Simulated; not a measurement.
# HO+ (singlet): wave-function methods side by side at distance O1–H2 = 1.926 Å, aug-cc-pVTZ, part 2 of 2

Gaussian basis; aug-cc-pVTZ, core rule «outside noble gas», up to 1 orbitals frozen.

## Step 12: CASSCF and MRCISD+Q, 6 electrons in 5 orbitals

The input, in.yaml:

```yaml
crystal:
  periodic: [false, false, false]
  atoms:
    - {symbol: O, position_ang: [0.000000, 0.000000, 0.000000]}
    - {symbol: H, position_ang: [0.000000, 0.000000, 1.926000]}
basis:
  gaussian: {orbitals: aug-cc-pVTZ}
total_charge: 1
correlation: {method: fic_mrcisd_q, electrons: outside_noble_gas, active_space: {window: {electrons: 6, orbitals: 5}, shells: [{species: H, l: s, shell: 1}, {species: O, l: s, shell: 2}, {species: O, l: p, shell: 2}]}}
```

Started as:

```sh
> dft run in.yaml --threads 5 --pin off --events-out ev --progress --plain --max-ram 82944MiB --backend cuda --devices 0, --max-vram 75GiB
```

What it wrote (excerpt; [...] marks lines left out):

```text
Functional definition: HF
  name "HF"
  cite "Fock, Z. Phys. 61, 126 (1930) doi:10.1007/BF01340294"
  parent pbe
[...]
771 factors; integrals over basis functions are off by at most 2.0e-7 eV
[...]
mean field -2033.87497249 eV, -74.7435266289 hartree, gradient 5.6e-6 eV, S^2 0.000000; 2 other end points of the search recorded, 0 dependent functions left out; unrestricted orbitals would lower it
reference -2033.87497249 eV, -74.7435266289 hartree; 4, 4 occupied and 65, 65 virtual orbitals, 771 factors
state -2035.96009896 eV, -74.8201536135 hartree
contracted CI cycle   1: correlation 0.00000000 eV, 0.0000000000 hartree, residual 2.61e1 eV
contracted CI cycle   2: correlation -4.01885338 eV, -0.1476901375 hartree, residual 4.03e0 eV
contracted CI cycle   3: correlation -4.12903384 eV, -0.1517391948 hartree, residual 8.32e-1 eV
contracted CI cycle   4: correlation -4.13421301 eV, -0.1519295258 hartree, residual 1.87e-1 eV
contracted CI cycle   5: correlation -4.13449686 eV, -0.1519399572 hartree, residual 4.11e-2 eV
contracted CI cycle   6: correlation -4.13450990 eV, -0.1519404362 hartree, residual 7.90e-3 eV
contracted CI cycle   7: correlation -4.13451035 eV, -0.1519404529 hartree, residual 1.66e-3 eV
contracted CI cycle   8: correlation -4.13451037 eV, -0.1519404536 hartree, residual 3.76e-4 eV
state -2035.96009896 eV, -74.8201536135 hartree; corrected -2040.24758358 eV, -74.9777157670 hartree
Total energy: -2040.24758358 eV, -74.9777157670 hartree
Checks for a lower state left out: starts, orbital_swaps
```

It took 1.2 s on 1 × H100 with 5 threads of AMD EPYC 7R13, shared host; peak host memory 0.82 GiB.

From the report: 28 determinants; active occupations 2.00, 1.91, 1.00, 1.00, 0.09.

## Step 13: CASSCF and NEVPT2, 6 electrons in 5 orbitals

The input, in.yaml:

```yaml
crystal:
  periodic: [false, false, false]
  atoms:
    - {symbol: O, position_ang: [0.000000, 0.000000, 0.000000]}
    - {symbol: H, position_ang: [0.000000, 0.000000, 1.926000]}
basis:
  gaussian: {orbitals: aug-cc-pVTZ}
total_charge: 1
correlation: {method: sc_nevpt2, electrons: outside_noble_gas, active_space: {window: {electrons: 6, orbitals: 5}, shells: [{species: H, l: s, shell: 1}, {species: O, l: s, shell: 2}, {species: O, l: p, shell: 2}]}}
```

Started as:

```sh
> dft run in.yaml --threads 1 --pin off --events-out ev --progress --plain --max-ram 2764MiB --backend cpu
```

What it wrote:

```text
Functional definition: HF
  name "HF"
  cite "Fock, Z. Phys. 61, 126 (1930) doi:10.1007/BF01340294"
  parent pbe
  exchange = exact_x
  correlation = 0
771 factors; integrals over basis functions are off by at most 2.0e-7 eV
mean field evaluation 1: about -2032.0515 eV, gradient 3.1e1 eV
mean field evaluation 2: about -2032.0510 eV, gradient 3.1e1 eV
mean field evaluation 4: about -2033.8640 eV, gradient 1.3e0 eV
mean field evaluation 8: about -2033.8750 eV, gradient 8.7e-5 eV
mean field evaluation 16: about -2033.8750 eV, gradient 4.8e-5 eV
mean field -2033.87497249 eV, -74.7435266289 hartree, gradient 5.6e-6 eV, S^2 0.000000; 2 other end points of the search recorded, 0 dependent functions left out; unrestricted orbitals would lower it
reference -2033.87497249 eV, -74.7435266289 hartree; 4, 4 occupied and 65, 65 virtual orbitals, 771 factors
state -2035.96009896 eV, -74.8201536135 hartree
state -2035.96009896 eV, -74.8201536135 hartree; corrected -2039.64200725 eV, -74.9554612475 hartree
Total energy: -2039.64200725 eV, -74.9554612475 hartree
Checks for a lower state left out: starts, orbital_swaps
```

Wall time 1.6 s (1 thread of AMD EPYC 7R13, shared host).

From the report: 28 determinants; active occupations 2.00, 1.91, 1.00, 1.00, 0.09.

## Step 14: Full CI

The input, in.yaml:

```yaml
crystal:
  periodic: [false, false, false]
  atoms:
    - {symbol: O, position_ang: [0.000000, 0.000000, 0.000000]}
    - {symbol: H, position_ang: [0.000000, 0.000000, 1.926000]}
basis:
  gaussian: {orbitals: aug-cc-pVTZ}
total_charge: 1
correlation: {method: fci, electrons: outside_noble_gas}
```

Started as:

```sh
> dft run in.yaml --threads 5 --pin off --events-out ev --progress --plain --max-ram 82944MiB --backend cuda --devices 0, --max-vram 75GiB
```

What it wrote (excerpt; [...] marks lines left out):

```text
Functional definition: HF
  name "HF"
  cite "Fock, Z. Phys. 61, 126 (1930) doi:10.1007/BF01340294"
  parent pbe
[...]
771 factors; integrals over basis functions are off by at most 2.0e-7 eV
[...]
mean field -2033.87497249 eV, -74.7435266289 hartree, gradient 5.6e-6 eV, S^2 0.000000; 2 other end points of the search recorded, 0 dependent functions left out; unrestricted orbitals would lower it
[...]
unrestricted determinant -2036.48546447 eV, -74.8394604398 hartree, S^2 1.2149
1 core orbitals not correlated: weight in the atoms' cores, before any rotation towards them, 1.000 or more for the frozen orbitals, at most 0.000 for the correlated occupied ones
reference -2033.87497249 eV, -74.7435266289 hartree; 3, 3 occupied and 65, 65 virtual orbitals, 771 factors
state -2040.29464375 eV, -74.9794451965 hartree
Total energy: -2040.29464375 eV, -74.9794451965 hartree
```

Wall time 33 min (1 × H100 with 5 threads of AMD EPYC 7R13, shared host); peak host memory 53 GiB.

From the report: 627,372,630 determinants, symmetry A2.

## Step 15: Full CI in the symmetry of the determinant

Edit in.yaml of step 14 so:

```diff
@@ -6,3 +6,3 @@
 basis:
-  gaussian: {orbitals: aug-cc-pVTZ}
+  gaussian: {orbitals: aug-cc-pVTZ, occupation: {up: {"A1": 3, "B1": 1}, down: {"A1": 3, "B1": 1}}}
 total_charge: 1
```

Same command.

What it wrote (excerpt; [...] marks lines left out):

```text
Functional definition: HF
  name "HF"
  cite "Fock, Z. Phys. 61, 126 (1930) doi:10.1007/BF01340294"
  parent pbe
[...]
771 factors; integrals over basis functions are off by at most 2.0e-7 eV
[...]
mean field -2033.87497249 eV, -74.7435266289 hartree, gradient 6.6e-6 eV, S^2 0.000000; 0 other end points of the search recorded, 0 dependent functions left out; unrestricted orbitals would lower it
[...]
unrestricted determinant -2036.48546449 eV, -74.8394604406 hartree, S^2 1.2147
1 core orbitals not correlated: weight in the atoms' cores, before any rotation towards them, 1.000 or more for the frozen orbitals, at most 0.000 for the correlated occupied ones
reference -2033.87497249 eV, -74.7435266289 hartree; 3, 3 occupied and 65, 65 virtual orbitals, 771 factors
state -2040.29464291 eV, -74.9794451656 hartree
Total energy: -2040.29464291 eV, -74.9794451656 hartree
```

Run time: 10 min. Hardware: 1 × H100 with 5 threads of AMD EPYC 7R13, shared host; peak host memory 36 GiB.

From the report: 628,441,786 determinants, symmetry A1.

## Step 16: How many determinants matter

Natural occupations of the FCI state about the gap (report; correlated orbitals 1 to 10): 1.974, 1.918, 0.991, 0.991, 0.069, 0.009, 0.008, 0.008, 0.008, 0.005. The count of effectively unpaired electrons, Σ n²(2 − n)², is 2.05; a single determinant of this spin has 0.

## Step 17: Misses and costs

The yardstick is full CI for this spin, exact in this basis with these frozen cores. Rows without a time come out of other runs: HF, MP2 and CCSD of CCSD(T), CCSDT of CCSDT(Q), CASSCF and MRCISD of the multireference runs.

Differences are taken before rounding.

```csv
method,energy from the lowest RHF (meV),from FCI (meV),time
RHF,0.0,+6419.7,
RMP2,-4879.0,+1540.7,
CISD,-5443.3,+976.4,2.6 s
RCCSD,-5753.7,+665.9,
RCCSD(T),-6096.6,+323.1,1 s
BCCD(T),-6097.6,+322.1,1.5 s
RCCSDT,-6383.2,+36.5,
RCCSDT(Q),-6436.1,-16.4,23 s
RCCSDTQ,-6419.9,-0.2,22 s (GPU)
CASSCF pair,-1174.6,+5245.1,
NEVPT2 pair,-5859.1,+560.5,1.2 s (GPU)
MRCISD pair,-6104.9,+314.7,
MRCISD+Q pair,-6396.4,+23.3,1.6 s (GPU)
CASSCF valence,-2085.1,+4334.5,
NEVPT2 valence,-5767.0,+652.6,1.6 s
MRCISD valence,-6219.6,+200.0,
MRCISD+Q valence,-6372.6,+47.1,1.2 s (GPU)
FCI,-6419.7,0,33 min (GPU)
```

Some runs used a GPU and others CPU threads alone; cost is compared among the CPU runs only.

Among the levels timed on like hardware, those that no quicker one beats, quickest first: RCCSD(T) (1 s, +323.1 meV); BCCD(T) (1.5 s, +322.1 meV); RCCSDT(Q) (23 s, -16.4 meV).

Left out of the table: UHF, UMP2, UCCSD, UCCSD(T), UCCSDT, UCCSDT(Q) (another determinant or state than the rows shown).

The program flags RCCSDT(Q), RCCSDTQ as in doubt (see the logs), so those rows may rest on another solution; read them beside their warnings.

## Step 18: Outcome

What follows sums up all 2 parts.

| quantity | value |
| --- | --- |
| FCI below the RHF energy | -6.4197 eV |
| RMP2 from FCI | +1540.7 meV |
| RCCSD from FCI | +665.9 meV |
| RCCSD(T) from FCI | +323.1 meV |
| RCCSDT(Q) from FCI | -16.4 meV |
| NEVPT2 pair from FCI | +560.5 meV |
| MRCISD+Q pair from FCI | +23.3 meV |
| NEVPT2 valence from FCI | +652.6 meV |
| levels within 1 kcal/mol (43 meV) | RCCSDT, RCCSDT(Q), RCCSDTQ, MRCISD+Q pair |
| T1 diagnostic | 0.031 |
| effectively unpaired electrons | 2.05 |

In words: RCCSD(T) misses by +323.1 meV, 5.0 % of the correlation energy. RCCSDT(Q) falls below full CI, which methods that aren't variational can do. The occupations show strong static correlation (2.0 unpaired electrons where one determinant has 0). Of the multireference levels listed MRCISD+Q pair comes nearest in total energy (+23.3 meV), which doesn't show that its space is the better one. These misses are within one basis, not against nature.

For cost: RCCSDT(Q) gets within 16.4 meV in 23 s; the quickest level in the cost chart, RCCSD(T), takes 1 s and misses by 323.1 meV.
